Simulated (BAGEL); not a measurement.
# C5H5N (pyridine) at B3LYP/cc-pVDZ (density fitting with cc-pvqz-jkfit)

Aim: the energy change on altering one bond length of C5H5N (pyridine) at B3LYP/cc-pVDZ (density fitting with cc-pvqz-jkfit), from 2 runs. 

Program for the calculation: BAGEL 1.2.2.

1 further run of the same task is left out (set aside as unsound or not needed).

**Experimental background.**

NIST CCCBDB quotes, for the gas: dipole moment 2.19 D.

How close the calculation comes is told below.

## 1. The structure to begin with

C5H5N: 11 atoms, total charge 0, spin state singlet. As SMILES, `c1ccncc1`. The coordinates come from a PBE0-D4/def2-TZVP relaxation.

Bond lengths: C1–C2 1.385 Å, C2–C3 1.387 Å, C3–N4 1.328 Å, N4–C5 1.328 Å, C1–C6 1.385 Å, C5–C6 1.387 Å, C1–H7 1.084 Å, C2–H8 1.083 Å, C3–H9 1.087 Å, C5–H10 1.087 Å, C6–H11 1.083 Å. Some angles: C1–C2–C3 118.4°, C2–C1–C6 118.5°, C2–C3–N4 123.7°, C3–N4–C5 117.3°, N4–C5–C6 123.7°, C1–C6–C5 118.4°, C1–C2–H8 121.3°, C3–C2–H8 120.3°, C2–C1–H7 120.7°, C6–C1–H7 120.7°.

## 2. A single-point energy at B3LYP/cc-pVDZ (density fitting with cc-pvqz-jkfit)

File job.json:

```json
{ "bagel" : [

{
  "title" : "molecule",
  "basis" : "cc-pvdz.json",
  "df_basis" : "cc-pvqz-jkfit",
  "angstrom" : true,
  "geometry" : [
    { "atom" : "C", "xyz" : [      -0.667720,      -0.765770,      -0.614490 ] },
    { "atom" : "C", "xyz" : [      -0.421430,      -0.964970,       0.733820 ] },
    { "atom" : "C", "xyz" : [       0.365230,      -0.040170,       1.405070 ] },
    { "atom" : "N", "xyz" : [       0.898380,       1.030300,       0.826760 ] },
    { "atom" : "C", "xyz" : [       0.654450,       1.209600,      -0.466670 ] },
    { "atom" : "C", "xyz" : [      -0.117950,       0.346400,      -1.230180 ] },
    { "atom" : "H", "xyz" : [      -1.277400,      -1.465020,      -1.175580 ] },
    { "atom" : "H", "xyz" : [      -0.829020,      -1.819610,       1.260330 ] },
    { "atom" : "H", "xyz" : [       0.577170,      -0.167840,       2.463300 ] },
    { "atom" : "H", "xyz" : [       1.099920,       2.091180,      -0.919930 ] },
    { "atom" : "H", "xyz" : [      -0.281610,       0.545900,      -2.282410 ] }
  ]
},

{
  "title" : "ks",
  "xc_func" : "b3lyp"
},

{
  "title" : "print",
  "file" : "orbitals.molden",
  "orbitals" : true
}

]}
```

The basis set cc-pVDZ is read from a file made from the Basis Set Exchange's data (not shown).

Run with:

```sh
$ BAGEL_NUM_THREADS=1 BAGEL job.json > job.out
```

The log of the run:

```text
* using 1 threads per process

  ===============================================================
  ===============================================================

  *** Geometry ***

  { "atom" : "C", "xyz" : [     -1.261808,     -1.447096,     -1.161218 ] },
  { "atom" : "C", "xyz" : [     -0.796387,     -1.823529,      1.386719 ] },
  { "atom" : "C", "xyz" : [      0.690185,     -0.075910,      2.655197 ] },
  { "atom" : "N", "xyz" : [      1.697692,      1.946985,      1.562350 ] },
  { "atom" : "C", "xyz" : [      1.236731,      2.285813,     -0.881878 ] },
  { "atom" : "C", "xyz" : [     -0.222893,      0.654601,     -2.324703 ] },
  { "atom" : "H", "xyz" : [     -2.413936,     -2.768487,     -2.221524 ] },
  { "atom" : "H", "xyz" : [     -1.566621,     -3.438565,      2.381679 ] },
  { "atom" : "H", "xyz" : [      1.090693,     -0.317172,      4.654962 ] },
  { "atom" : "H", "xyz" : [      2.078548,      3.951757,     -1.738416 ] },
  { "atom" : "H", "xyz" : [     -0.532166,      1.031601,     -4.313130 ] },

  Number of auxiliary basis functions:      891

  Since a DF basis is specified, we compute 2- and 3-index integrals:
    o Being stored without compression. Storage requirement is 0.085 GB

  Number of basis functions:      109
  Number of electrons      :       42

    * METHOD: MOLECULE                             0.97

  *** Kohn-Sham DFT ***

    * Removing 23410 points whose weight is below 1.00e-10
    * Grid points: 140556

  === Nuclear Repulsion ===
   207.1817992313

       - DIIS with orbital gradients will be used.

  === KS iteration (b3lyp / cc-pvdz.json) ===
      0       -209.47388344          0.11987971           0.72
      1       -196.89518726          0.16076742           0.69
      2       -170.58926309          0.16257491           0.69
      3       -213.28618837          0.17602566           0.69
      4       -247.47270741          0.03493666           0.69
      5       -247.66471107          0.02851011           0.69
      6       -248.26148881          0.00685314           0.69
      7       -248.28875043          0.00353618           0.69
      8       -248.29769126          0.00097357           0.69
      9       -248.29852266          0.00010358           0.68
     10       -248.29852718          0.00007755           0.69
     11       -248.29853214          0.00001110           0.69
     12       -248.29853226          0.00000191           0.68
     13       -248.29853226          0.00000111           0.69
     14       -248.29853226          0.00000055           0.68
     15       -248.29853226          0.00000013           0.68
     16       -248.29853226          0.00000007           0.68
     17       -248.29853226          0.00000002           0.69
     18       -248.29853226          0.00000001           0.69
     19       -248.29853226          0.00000000           0.68
    * SCF iteration converged.

    * Permanent dipole moment:
           (    0.447363,     0.513072,     0.411707) a.u.

    * METHOD: KS                                  14.72

    * METHOD: PRINT                                0.02

  ===============================================================
```

It took 16 s on 1 thread of Arm Neoverse V2, shared host; peak memory 0.71 GiB.

## 3. The distorted shape at the same level

File input.json:

```json
{ "bagel" : [

{
  "title" : "molecule",
  "basis" : "cc-pvdz.json",
  "df_basis" : "cc-pvqz-jkfit",
  "angstrom" : true,
  "geometry" : [
    { "atom" : "C", "xyz" : [   -0.463924,   -0.338448,   -0.877746 ] },
    { "atom" : "C", "xyz" : [   -0.217634,   -0.537648,    0.470564 ] },
    { "atom" : "C", "xyz" : [    0.569026,    0.387152,    1.141814 ] },
    { "atom" : "N", "xyz" : [    1.102176,    1.457622,    0.563504 ] },
    { "atom" : "C", "xyz" : [    0.858246,    1.636922,   -0.729926 ] },
    { "atom" : "C", "xyz" : [    0.085846,    0.773722,   -1.493436 ] },
    { "atom" : "H", "xyz" : [   -1.073604,   -1.037698,   -1.438836 ] },
    { "atom" : "H", "xyz" : [   -0.829020,   -1.819610,    1.260330 ] },
    { "atom" : "H", "xyz" : [    0.780966,    0.259482,    2.200044 ] },
    { "atom" : "H", "xyz" : [    1.303716,    2.518502,   -1.183186 ] },
    { "atom" : "H", "xyz" : [   -0.077814,    0.973222,   -2.545666 ] }
  ]
},
{
  "title" : "ks",
  "xc_func" : "b3lyp"
},
{
  "title" : "print",
  "file" : "orbitals.molden",
  "orbitals" : true
}

]}
```

The basis set cc-pVDZ is read from a file made from the Basis Set Exchange's data (not shown).

Run with:

```sh
$ BAGEL_NUM_THREADS=1 BAGEL input.json > input.out
```

The log of the run:

```text
* using 1 threads per process

  ===============================================================
  ===============================================================

  *** Geometry ***

  { "atom" : "C", "xyz" : [     -0.876689,     -0.639574,     -1.658700 ] },
  { "atom" : "C", "xyz" : [     -0.411269,     -1.016007,      0.889237 ] },
  { "atom" : "C", "xyz" : [      1.075303,      0.731611,      2.157716 ] },
  { "atom" : "N", "xyz" : [      2.082811,      2.754506,      1.064868 ] },
  { "atom" : "C", "xyz" : [      1.621850,      3.093334,     -1.379360 ] },
  { "atom" : "C", "xyz" : [      0.162225,      1.462123,     -2.822185 ] },
  { "atom" : "H", "xyz" : [     -2.028818,     -1.960965,     -2.719006 ] },
  { "atom" : "H", "xyz" : [     -1.566621,     -3.438565,      2.381679 ] },
  { "atom" : "H", "xyz" : [      1.475812,      0.490350,      4.157481 ] },
  { "atom" : "H", "xyz" : [      2.463666,      4.759279,     -2.235897 ] },
  { "atom" : "H", "xyz" : [     -0.147047,      1.839123,     -4.810612 ] },

  Number of auxiliary basis functions:      891

  Since a DF basis is specified, we compute 2- and 3-index integrals:
    o Being stored without compression. Storage requirement is 0.085 GB

  Number of basis functions:      109
  Number of electrons      :       42

    * METHOD: MOLECULE                             0.98

  *** Kohn-Sham DFT ***

    * Removing 22816 points whose weight is below 1.00e-10
    * Grid points: 141150

  === Nuclear Repulsion ===
   205.2328340455

       - DIIS with orbital gradients will be used.

  === KS iteration (b3lyp / cc-pvdz.json) ===
      0       -209.52800365          0.11815257           0.72
      1       -194.39636459          0.15668214           0.69
      2       -181.19041694          0.17879069           0.68
      3       -230.26902196          0.12305108           0.68
      4       -227.49968144          0.13011610           0.69
      5       -247.55179428          0.02541972           0.68
      6       -247.83512858          0.02154491           0.68
      7       -248.12031347          0.01183481           0.68
      8       -248.21076741          0.00378593           0.69
      9       -248.21489458          0.00330986           0.70
     10       -248.22323336          0.00032667           0.69
     11       -248.22330926          0.00015103           0.68
     12       -248.22332165          0.00008171           0.68
     13       -248.22332706          0.00001751           0.68
     14       -248.22332731          0.00000295           0.69
     15       -248.22332732          0.00000213           0.69
     16       -248.22332732          0.00000055           0.68
     17       -248.22332732          0.00000031           0.68
     18       -248.22332732          0.00000011           0.67
     19       -248.22332732          0.00000011           0.68
     20       -248.22332732          0.00000002           0.68
     21       -248.22332732          0.00000001           0.69
     22       -248.22332732          0.00000000           0.68
    * SCF iteration converged.

    * Permanent dipole moment:
           (    0.361556,     0.329269,     0.531618) a.u.

    * METHOD: KS                                  16.73

    * METHOD: PRINT                                0.02

  ===============================================================
```

It took 18 s on 1 thread of Arm Neoverse V2, shared host; peak memory 0.71 GiB.

## 4. Summary of results

At B3LYP/cc-pVDZ (density fitting with cc-pvqz-jkfit):

```
                                                         quantity          value
                                        first shape: total energy  -248.29853 Eh
                                       first shape: dipole moment         2.02 D
                                         first shape: HOMO energy       -6.92 eV
                                         first shape: LUMO energy       -0.72 eV
                                       first shape: HOMO–LUMO gap        6.20 eV
                                    distorted shape: total energy  -248.22333 Eh
                                   distorted shape: dipole moment         1.84 D
                                     distorted shape: HOMO energy       -7.08 eV
                                     distorted shape: LUMO energy       -0.85 eV
                                   distorted shape: HOMO–LUMO gap        6.23 eV
energy change with the C2–H8 bond stretched from 1.083 to 1.625 Å       2.046 eV
```

In words: With the C2–H8 bond stretched from 1.083 to 1.625 Å the energy rises by 2.05 eV (47 kcal/mol). The first shape isn't relaxed at this level, so the change isn't measured from a minimum. Experiment gives 2.19 D for the dipole moment (NIST CCCBDB), so the computed value is 0.17 D (8 %) too low.
